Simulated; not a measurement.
We consider LiTaO3 (R3c, No. 161), described by r²SCAN+SOC (PAW).

Numerical settings: plane-wave cutoff 560 eV, 8×8×8 k mesh, Fermi–Dirac smearing 0.01 eV, PAW data made under PBE.

Cell (measured lattice):

```
CELL_PARAMETERS angstrom
      2.57700     1.48783     4.59433
     -2.57700     1.48783     4.59433
      0.00000    -2.97566     4.59433
ATOMIC_POSITIONS crystal
  Li 0.71920 0.71920 0.71920
  Li 0.21920 0.21920 0.21920
  Ta 0.99910 0.99910 0.99910
  Ta 0.49910 0.49910 0.49910
  O  0.63630 0.88080 0.27350
  O  0.27350 0.63630 0.88080
  O  0.88080 0.27350 0.63630
  O  0.77350 0.38080 0.13630
  O  0.38080 0.13630 0.77350
  O  0.13630 0.77350 0.38080
```

Q: Predict the band gap and smallest direct gap on the k points sampled.

A: 
* **band gap**: 4.22 eV (indirect)
* **smallest direct gap on the k points sampled**: 4.24 eV

Measured, for comparison: band gap 3.93 eV (temperature not stated, no zero-point or thermal correction, experimental column, as cited; as tabulated in Simsek et al. (2012), arXiv:1204.4024). Computed (rounded) less measured: band gap +0.29 eV.

Note: cell and atoms aren't relaxed at this level (largest force component 0.07 eV/Å, pressure -0.4 GPa).

The computed numbers hold no vibrational or temperature effects.
